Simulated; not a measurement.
# AlN2H (triplet): PBE, BLYP, r2SCAN, B97M-V, PBE0, B3LYP over vertical spin and charge gaps, def2-QZVPP

Aim: run AlN2H (triplet) with these functionals over vertical spin and charge gaps, and hold them against the top wave-function level at the same points.

Method: def2-QZVPP, all electrons in the functionals; program: unnamed code, Gaussian basis.

To be run: PBE, BLYP, r2SCAN, B97M-V, PBE0, B3LYP, at charge 0, triplet; charge 0, singlet; charge 0, quintet; charge 1, doublet; charge 1, quartet.

2 further runs of the same task are left out: 2 set aside as unsound or not needed.

## 1. The system

The geometry is a PBE0/def2-TZVP stationary point (not a proven minimum).

4 atoms, charge 0, spin multiplicity 3.

Atoms are counted from 1 here; the program's logs count them from 0.

Bond lengths: Al1–N2 1.879 Å, N2–N3 1.296 Å, N2–H4 1.026 Å. Angles: Al1–N2–N3 128.0°, Al1–N2–H4 118.8°, N3–N2–H4 113.2°.

No dispersion term is added; B97M-V holds VV10 nonlocal correlation. B3LYP takes the VWN-RPA correlation.

The geometry shown and the zero of energy belong to the point charge 0, triplet. The yardstick, UCCSD(T), and other wave-function levels (R restricted, U unrestricted, valence and pair active spaces) come from earlier runs.

## 2. PBE, charge 0, triplet

Input file in.yaml:

```yaml
crystal:
  periodic: [false, false, false]
  atoms:
    - {symbol: Al, position_ang: [0.000000, -0.079269, 1.203465]}
    - {symbol: N, position_ang: [0.000000, 0.413422, -0.609656]}
    - {symbol: N, position_ang: [0.000000, -0.362251, -1.647435]}
    - {symbol: H, position_ang: [0.000000, 1.410865, -0.850200]}
basis:
  gaussian: {orbitals: "def2-QZVPP.json"}
magnetization: {spin_polarized: true, initial_magnetization: 2}
hamiltonian: {xc: {name: PBE}}
output: {orbitals: {seedname: orbitals}}
```

Launch:

```
$ dft run in.yaml --threads 1 --pin off --events-out ev --progress --plain --max-ram 2393MiB
```

Standard output, cut to the lines that bear on the results:

```text
Functional definition: PBE
  name "PBE"
  cite "Perdew, Burke & Ernzerhof, Phys. Rev. Lett. 77, 3865 (1996) doi:10.1103/PhysRevLett.77.3865"
  parent pbe
[...]
754 factors; their error is unknown
[...]
mean field -9585.03714270 eV, -352.2436180228 hartree, gradient 5.2e-5 eV, S^2 2.008302; 5 other end points of the search recorded, 0 dependent functions left out
reference -9585.03718593 eV, -352.2436196113 hartree; 15, 13 occupied and 199, 201 virtual orbitals, 754 factors
Total energy: -9585.03718593 eV, -352.2436196113 hartree
```

Wall time 10 s (1 thread of Arm Neoverse V2, shared host); peak memory 0.4 GiB.

From the report: ⟨S²⟩ of the determinant 2.008 (pure triplet: 2.00).

## 3. PBE, charge 0, singlet

in.yaml: that of step 2 with these lines changed.

```diff
@@ -9,3 +9,3 @@
   gaussian: {orbitals: "def2-QZVPP.json"}
-magnetization: {spin_polarized: true, initial_magnetization: 2}
+magnetization: {spin_polarized: true, initial_magnetization: 0}
 hamiltonian: {xc: {name: PBE}}
```

Launched as before.

Standard output, cut to the lines that bear on the results:

```text
Functional definition: PBE
  name "PBE"
  cite "Perdew, Burke & Ernzerhof, Phys. Rev. Lett. 77, 3865 (1996) doi:10.1103/PhysRevLett.77.3865"
  parent pbe
[...]
754 factors; their error is unknown
[...]
mean field -9584.98042921 eV, -352.2415338405 hartree, gradient 2.0e-5 eV, S^2 0.702803; 8 other end points of the search recorded, 0 dependent functions left out
reference -9584.98046961 eV, -352.2415353251 hartree; 14, 14 occupied and 200, 200 virtual orbitals, 754 factors
Total energy: -9584.98046961 eV, -352.2415353251 hartree
```

Run time: 43 s. Hardware: 1 thread of Arm Neoverse V2, shared host; peak memory 0.5 GiB.

From the report: ⟨S²⟩ of the determinant 0.703 (pure singlet: 0.00). The determinant is far from a pure spin state, so its energy mixes those of several spin states (harmless only where they are near-degenerate, as at dissociation).

From charge 0, triplet: +1.3 kcal/mol.

## 4. PBE, charge 0, quintet

in.yaml: that of step 3 with these lines changed.

```diff
@@ -9,3 +9,3 @@
   gaussian: {orbitals: "def2-QZVPP.json"}
-magnetization: {spin_polarized: true, initial_magnetization: 0}
+magnetization: {spin_polarized: true, initial_magnetization: 4}
 hamiltonian: {xc: {name: PBE}}
```

Same command.

Standard output, cut to the lines that bear on the results:

```text
Functional definition: PBE
  name "PBE"
  cite "Perdew, Burke & Ernzerhof, Phys. Rev. Lett. 77, 3865 (1996) doi:10.1103/PhysRevLett.77.3865"
  parent pbe
[...]
754 factors; their error is unknown
[...]
mean field -9582.51743781 eV, -352.1510205757 hartree, gradient 1.4e-5 eV, S^2 6.009447; 4 other end points of the search recorded, 0 dependent functions left out
reference -9582.51748831 eV, -352.1510224317 hartree; 16, 12 occupied and 198, 202 virtual orbitals, 754 factors
Total energy: -9582.51748831 eV, -352.1510224317 hartree
```

Wall time 12 s (1 thread of Arm Neoverse V2, shared host); peak memory 0.41 GiB.

From the report: ⟨S²⟩ of the determinant 6.009 (pure quintet: 6.00).

From charge 0, triplet: +58.1 kcal/mol.

## 5. PBE, charge 1, doublet

in.yaml: that of step 4 with these lines changed.

```diff
@@ -9,3 +9,4 @@
   gaussian: {orbitals: "def2-QZVPP.json"}
-magnetization: {spin_polarized: true, initial_magnetization: 4}
+total_charge: 1
+magnetization: {spin_polarized: true, initial_magnetization: 1}
 hamiltonian: {xc: {name: PBE}}
```

The command is unchanged.

Standard output, cut to the lines that bear on the results:

```text
Functional definition: PBE
  name "PBE"
  cite "Perdew, Burke & Ernzerhof, Phys. Rev. Lett. 77, 3865 (1996) doi:10.1103/PhysRevLett.77.3865"
  parent pbe
[...]
754 factors; their error is unknown
[...]
mean field -9577.52392957 eV, -351.9675125330 hartree, gradient 5.3e-5 eV, S^2 0.756606; 11 other end points of the search recorded, 0 dependent functions left out
reference -9577.52396726 eV, -351.9675139181 hartree; 14, 13 occupied and 200, 201 virtual orbitals, 754 factors
Total energy: -9577.52396726 eV, -351.9675139181 hartree
```

Run time: 32 s. Hardware: 1 thread of Arm Neoverse V2, shared host; peak memory 0.54 GiB.

From the report: ⟨S²⟩ of the determinant 0.757 (pure doublet: 0.75).

From charge 0, triplet: +173.3 kcal/mol.

## 6. PBE, charge 1, quartet

in.yaml: that of step 5 with these lines changed.

```diff
@@ -10,3 +10,3 @@
 total_charge: 1
-magnetization: {spin_polarized: true, initial_magnetization: 1}
+magnetization: {spin_polarized: true, initial_magnetization: 3}
 hamiltonian: {xc: {name: PBE}}
```

Same command.

Standard output, cut to the lines that bear on the results:

```text
Functional definition: PBE
  name "PBE"
  cite "Perdew, Burke & Ernzerhof, Phys. Rev. Lett. 77, 3865 (1996) doi:10.1103/PhysRevLett.77.3865"
  parent pbe
[...]
754 factors; their error is unknown
[...]
mean field -9576.00421252 eV, -351.9116639614 hartree, gradient 4.9e-5 eV, S^2 3.762373; 4 other end points of the search recorded, 0 dependent functions left out
reference -9576.00425741 eV, -351.9116656112 hartree; 15, 12 occupied and 199, 202 virtual orbitals, 754 factors
Total energy: -9576.00425741 eV, -351.9116656112 hartree
```

It took 13 s on 1 thread of Arm Neoverse V2, shared host; peak memory 0.41 GiB.

From the report: ⟨S²⟩ of the determinant 3.762 (pure quartet: 3.75).

From charge 0, triplet: +208.3 kcal/mol.

## 7. BLYP, charge 0, triplet

in.yaml: that of step 6 with these lines changed.

```diff
@@ -9,5 +9,3 @@
   gaussian: {orbitals: "def2-QZVPP.json"}
-total_charge: 1
-magnetization: {spin_polarized: true, initial_magnetization: 3}
-hamiltonian: {xc: {name: PBE}}
-output: {orbitals: {seedname: orbitals}}
+magnetization: {spin_polarized: true, initial_magnetization: 2}
+hamiltonian: {xc: {name: BLYP}}
```

The command is unchanged.

Standard output, cut to the lines that bear on the results:

```text
Functional definition: BLYP
  name "BLYP"
  cite "Becke, Phys. Rev. A 38, 3098 (1988) doi:10.1103/PhysRevA.38.3098"
  cite "Lee, Yang & Parr, Phys. Rev. B 37, 785 (1988) doi:10.1103/PhysRevB.37.785"
[...]
754 factors; their error is unknown
[...]
mean field -9591.83306800 eV, -352.4933636710 hartree, gradient 3.1e-5 eV, S^2 2.007246; 3 other end points of the search recorded, 0 dependent functions left out
reference -9591.83336414 eV, -352.4933745541 hartree; 15, 13 occupied and 199, 201 virtual orbitals, 754 factors
Total energy: -9591.83336414 eV, -352.4933745541 hartree
```

It took 10 s on 1 thread of Arm Neoverse V2, shared host; peak memory 0.4 GiB.

From the report: ⟨S²⟩ of the determinant 2.007 (pure triplet: 2.00).

## 8. BLYP, charge 0, singlet

in.yaml: that of step 7 with these lines changed.

```diff
@@ -9,3 +9,3 @@
   gaussian: {orbitals: "def2-QZVPP.json"}
-magnetization: {spin_polarized: true, initial_magnetization: 2}
+magnetization: {spin_polarized: true, initial_magnetization: 0}
 hamiltonian: {xc: {name: BLYP}}
```

Launched as before.

Standard output, cut to the lines that bear on the results:

```text
Functional definition: BLYP
  name "BLYP"
  cite "Becke, Phys. Rev. A 38, 3098 (1988) doi:10.1103/PhysRevA.38.3098"
  cite "Lee, Yang & Parr, Phys. Rev. B 37, 785 (1988) doi:10.1103/PhysRevB.37.785"
[...]
754 factors; their error is unknown
[...]
mean field -9591.82968980 eV, -352.4932395244 hartree, gradient 1.6e-5 eV, S^2 0.655205; 11 other end points of the search recorded, 0 dependent functions left out
reference -9591.82997891 eV, -352.4932501491 hartree; 14, 14 occupied and 200, 200 virtual orbitals, 754 factors
Total energy: -9591.82997891 eV, -352.4932501491 hartree
```

Run time: 43 s. Hardware: 1 thread of Arm Neoverse V2, shared host; peak memory 0.5 GiB.

From the report: ⟨S²⟩ of the determinant 0.655 (pure singlet: 0.00). The determinant is far from a pure spin state, so its energy mixes those of several spin states (harmless only where they are near-degenerate, as at dissociation).

From charge 0, triplet: +0.1 kcal/mol.

## 9. BLYP, charge 0, quintet

in.yaml: that of step 8 with these lines changed.

```diff
@@ -9,3 +9,3 @@
   gaussian: {orbitals: "def2-QZVPP.json"}
-magnetization: {spin_polarized: true, initial_magnetization: 0}
+magnetization: {spin_polarized: true, initial_magnetization: 4}
 hamiltonian: {xc: {name: BLYP}}
```

The command is unchanged.

Standard output, cut to the lines that bear on the results:

```text
Functional definition: BLYP
  name "BLYP"
  cite "Becke, Phys. Rev. A 38, 3098 (1988) doi:10.1103/PhysRevA.38.3098"
  cite "Lee, Yang & Parr, Phys. Rev. B 37, 785 (1988) doi:10.1103/PhysRevB.37.785"
[...]
754 factors; their error is unknown
[...]
mean field -9589.04121489 eV, -352.3907649616 hartree, gradient 2.9e-5 eV, S^2 6.007883; 4 other end points of the search recorded, 0 dependent functions left out
reference -9589.04151410 eV, -352.3907759574 hartree; 16, 12 occupied and 198, 202 virtual orbitals, 754 factors
Total energy: -9589.04151410 eV, -352.3907759574 hartree
```

Wall time 12 s (1 thread of Arm Neoverse V2, shared host); peak memory 0.41 GiB.

From the report: ⟨S²⟩ of the determinant 6.008 (pure quintet: 6.00).

From charge 0, triplet: +64.4 kcal/mol.

## 10. BLYP, charge 1, doublet

in.yaml: that of step 9 with these lines changed.

```diff
@@ -9,3 +9,4 @@
   gaussian: {orbitals: "def2-QZVPP.json"}
-magnetization: {spin_polarized: true, initial_magnetization: 4}
+total_charge: 1
+magnetization: {spin_polarized: true, initial_magnetization: 1}
 hamiltonian: {xc: {name: BLYP}}
```

Same command.

Standard output, cut to the lines that bear on the results:

```text
Functional definition: BLYP
  name "BLYP"
  cite "Becke, Phys. Rev. A 38, 3098 (1988) doi:10.1103/PhysRevA.38.3098"
  cite "Lee, Yang & Parr, Phys. Rev. B 37, 785 (1988) doi:10.1103/PhysRevB.37.785"
[...]
754 factors; their error is unknown
[...]
mean field -9584.49185264 eV, -352.2235789826 hartree, gradient 4.8e-6 eV, S^2 0.755592; 9 other end points of the search recorded, 0 dependent functions left out
reference -9584.49212891 eV, -352.2235891354 hartree; 14, 13 occupied and 200, 201 virtual orbitals, 754 factors
Total energy: -9584.49212891 eV, -352.2235891354 hartree
```

Run time: 33 s. Hardware: 1 thread of Arm Neoverse V2, shared host; peak memory 0.53 GiB.

From the report: ⟨S²⟩ of the determinant 0.756 (pure doublet: 0.75).

From charge 0, triplet: +169.3 kcal/mol.

## 11. BLYP, charge 1, quartet

in.yaml: that of step 10 with these lines changed.

```diff
@@ -10,3 +10,3 @@
 total_charge: 1
-magnetization: {spin_polarized: true, initial_magnetization: 1}
+magnetization: {spin_polarized: true, initial_magnetization: 3}
 hamiltonian: {xc: {name: BLYP}}
```

Launched as before.

Standard output, cut to the lines that bear on the results:

```text
Functional definition: BLYP
  name "BLYP"
  cite "Becke, Phys. Rev. A 38, 3098 (1988) doi:10.1103/PhysRevA.38.3098"
  cite "Lee, Yang & Parr, Phys. Rev. B 37, 785 (1988) doi:10.1103/PhysRevB.37.785"
[...]
754 factors; their error is unknown
[...]
mean field -9582.78774423 eV, -352.1609541536 hartree, gradient 1.2e-5 eV, S^2 3.760584; 4 other end points of the search recorded, 0 dependent functions left out
reference -9582.78803725 eV, -352.1609649220 hartree; 15, 12 occupied and 199, 202 virtual orbitals, 754 factors
Total energy: -9582.78803725 eV, -352.1609649220 hartree
```

Run time: 14 s. Hardware: 1 thread of Arm Neoverse V2, shared host; peak memory 0.41 GiB.

From the report: ⟨S²⟩ of the determinant 3.761 (pure quartet: 3.75).

From charge 0, triplet: +208.6 kcal/mol.

## 12. r2SCAN, charge 0, triplet

in.yaml: that of step 11 with these lines changed.

```diff
@@ -9,4 +9,3 @@
   gaussian: {orbitals: "def2-QZVPP.json"}
-total_charge: 1
-magnetization: {spin_polarized: true, initial_magnetization: 3}
-hamiltonian: {xc: {name: BLYP}}
+magnetization: {spin_polarized: true, initial_magnetization: 2}
+hamiltonian: {xc: {name: r2SCAN}}
```

Launched as before.

Standard output, cut to the lines that bear on the results:

```text
Functional definition: r2SCAN
  name "r2SCAN"
  cite "Furness, Kaplan, Ning, Perdew & Sun, J. Phys. Chem. Lett. 11, 8208 (2020) doi:10.1021/acs.jpclett.0c02405"
  cite "Furness, Kaplan, Ning, Perdew & Sun, J. Phys. Chem. Lett. 11, 9248 (2020) doi:10.1021/acs.jpclett.0c03077"
  parent r2scan
[...]
754 factors; their error is unknown
[...]
mean field -9589.63947423 eV, -352.4127505869 hartree, gradient 3.1e-5 eV, S^2 2.017340; 2 other end points of the search recorded, 0 dependent functions left out
reference -9589.63949236 eV, -352.4127512531 hartree; 15, 13 occupied and 199, 201 virtual orbitals, 754 factors
Total energy: -9589.63949236 eV, -352.4127512531 hartree
```

Wall time 14 s (1 thread of Arm Neoverse V2, shared host); peak memory 0.42 GiB.

From the report: ⟨S²⟩ of the determinant 2.017 (pure triplet: 2.00).

## 13. r2SCAN, charge 0, singlet

in.yaml: that of step 12 with these lines changed.

```diff
@@ -9,3 +9,3 @@
   gaussian: {orbitals: "def2-QZVPP.json"}
-magnetization: {spin_polarized: true, initial_magnetization: 2}
+magnetization: {spin_polarized: true, initial_magnetization: 0}
 hamiltonian: {xc: {name: r2SCAN}}
```

The command is unchanged.

Standard output, cut to the lines that bear on the results:

```text
Functional definition: r2SCAN
  name "r2SCAN"
  cite "Furness, Kaplan, Ning, Perdew & Sun, J. Phys. Chem. Lett. 11, 8208 (2020) doi:10.1021/acs.jpclett.0c02405"
  cite "Furness, Kaplan, Ning, Perdew & Sun, J. Phys. Chem. Lett. 11, 9248 (2020) doi:10.1021/acs.jpclett.0c03077"
  parent r2scan
[...]
754 factors; their error is unknown
[...]
mean field -9589.47042677 eV, -352.4065382072 hartree, gradient 1.4e-5 eV, S^2 0.812500; 13 other end points of the search recorded, 0 dependent functions left out
reference -9589.47044405 eV, -352.4065388422 hartree; 14, 14 occupied and 200, 200 virtual orbitals, 754 factors
Total energy: -9589.47044405 eV, -352.4065388422 hartree
```

It took 89 s on 1 thread of Arm Neoverse V2, shared host; peak memory 0.61 GiB.

From the report: ⟨S²⟩ of the determinant 0.812 (pure singlet: 0.00). The determinant is far from a pure spin state, so its energy mixes those of several spin states (harmless only where they are near-degenerate, as at dissociation).

From charge 0, triplet: +3.9 kcal/mol.

(Part 1 of 3 ends here.)
